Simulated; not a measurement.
CuCl (zinc blende): measured values beside static-lattice DFT from the program (plane waves, PAW), each functional on its own relaxed cell.

Basis and source of the measured values:
- a, V: 0 K or low temperature; extrapolated to low temperature; as given in arXiv:1206.3780
- B₀: temperature not stated; as given in Abhijith M. Gopakumar, M. K. Gupta, R. Mittal et al., Physical Chemistry Chemical Physics (2017), arXiv:1612.07068
- gap: 0 K or low temperature; 2 K; as given in arXiv:1206.3780
- ε∞: room temperature; as given in Albert Feldman, Deane Horowitz, Journal of the Optical Society of America (1969), doi:10.1364/josa.59.001406
- ΔH_f: room temperature; 298 K; as given in CRC Handbook of Chemistry and Physics, Standard Thermodynamic Properties of Chemical Substances

```json
[
 {"quantity": "a (Å)", "measured": "5.409", "HSE06": "5.449", "LDA": "5.207", "PBE": "___"},
 {"quantity": "V (Å³/atom)", "measured": "19.79", "HSE06": "20.22", "LDA": "17.65", "PBE": "___"},
 {"quantity": "B₀ (GPa)", "measured": "38.1", "HSE06": "46.2", "LDA": "74.4", "PBE": "___"},
 {"quantity": "gap (eV)", "measured": "3.39", "HSE06": "2.33", "LDA": "0.64", "PBE": "___"},
 {"quantity": "ε∞", "measured": "3.61", "HSE06": "–", "LDA": "5.61", "PBE": "–"},
 {"quantity": "ΔH_f (eV/atom)", "measured": "-0.71", "HSE06": "–", "LDA": "-0.40", "PBE": "___"}
]
```

Problem. Some entries are withheld; supply them.

Solution. 
- a (Å), PBE: 5.423
- V (Å³/atom), PBE: 19.94
- B₀ (GPa), PBE: 48.9
- gap (eV), PBE: 0.52
- ΔH_f (eV/atom), PBE: -0.38

Where the basis is not the static lattice, differences also hold thermal and zero-point effects, which the calculations leave out.

All cells were relaxed under the symmetry of their starts (and spin orders); stability against distortions was not tested throughout. Named crystals with no word on spin ran without spin polarisation.

Potentials: the earlier of the program's two PAW sets. The files were generated under PBE; for other functionals the program regenerates the frozen cores, and for LDA and PBEsol the local potential too.

The program is a plane-wave DFT code.

Formation energies count from the lowest solids of the elements computed at the same level, not from gases.
